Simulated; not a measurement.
**Tl: computed property card**

Tl:
```yaml
crystal:
  lattice:
    - [3.52213, 0.00000, 0.00000]
    - [-1.76106, 3.05025, 0.00000]
    - [0.00000, 0.00000, 5.59747]
  atoms:
    - { symbol: Tl, position: [0.33333, 0.66667, 0.75000] }
    - { symbol: Tl, position: [0.66667, 0.33333, 0.25000] }
```

Space group P6_3/mmc (No. 194), hcp (Mg type); conventional cell a = 3.5221 Å, b = 3.5221 Å, c = 5.5975 Å, α = 90.00°, β = 90.00°, γ = 120.00°.

Method: r²SCAN (plane waves, PAW). Geometry: relaxed at this level of theory. Other levels are named where they apply.

Cell and energy:

```
Property               Value
---------------  -----------
Volume per atom     30.07 Å³
Density          11.29 g/cm³
```

Electronic structure:

```
Item                                                                         Value
------------------------------------  --------------------------------------------
Electronic character                                             metallic (no gap)
Density of states at the Fermi level  0.39 states/eV per atom (mean over ±0.08 eV)
```

Measured values beside these (the calculation is for a static lattice, so differences also hold thermal and zero-point effects unless the basis says static lattice):

| quantity | measured | r²SCAN | basis and source |
|---|---|---|---|
| V (Å³/atom) | 27.99 | 30.07 | static lattice; 0 K; as given in K. Lejaeghere, V. Van Speybroeck, G. Van Oost et al., Critical reviews in solid state and materials sciences (2013), arXiv:1204.2733 |

The r²SCAN relaxation kept the symmetry of its start. Axis ratios of metals converge slowly with the k-mesh, so a and c are less sure than the volume. Spin–orbit coupling is left out wherever it is not named.

Potentials: the later of the program's two PAW sets.
